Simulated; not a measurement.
According to PBEsol in a plane-wave PAW code, W in the bcc (W type) structure (Im-3m) relaxes to a = 3.154 Å.

Electronic character: metallic (no gap).

The bulk modulus is 324 GPa. The relaxed-ion elastic constants in GPa are C11 = 548, C12 = 210, C44 = 150. The elastic constants imply a Debye temperature near 377 K.

Measured, for comparison: a (Å) 3.160 [static lattice; 0 K; as given in Daniel Mejia-Rodriguez, S. B. Trickey, Physical review. B. (2018), arXiv:1807.09216] against 3.154; B₀ (GPa) 312 [static lattice; 0 K; as given in Vázquez-Parga, Fernández-Martínez, Viñes, J. Chem. Theory Comput. (2023), doi:10.1021/acs.jctc.3c00612] against 324; C11 (GPa) 533 [0 K or low temperature; 0 K; as given in Rui Wang, Xiaoxiao Ma, Linfeng Zhang et al., Physical Review Materials (2022), arXiv:2209.12322] against 548. The calculation is for a static lattice.

Symmetry was held in the PBEsol relaxation. The run is not spin-polarised. As this level gives no gap, shear constants depend on the k-mesh and smearing (Fermi–Dirac, 0.1 eV here). Spin–orbit coupling is left out wherever it is not named.

Potentials: the later of the program's two PAW sets.
